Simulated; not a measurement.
**Question.** AlCo (CsCl type, space group No. 221) is relaxed with the unnamed program at the PBEsol level (PAW). What lattice parameters of the conventional cell result?

**Answer.** a = 2.823 Å.

Measured, for comparison: a (Å) 2.861 [room temperature; as given in arXiv:1910.09660] against 2.823. The calculation is for a static lattice.

Space group Pm-3m (CsCl type). The cell was relaxed with PBEsol under the symmetry of its start. The workflow began spin-polarised and lost its moments.

Potentials: the later of the program's two PAW sets.
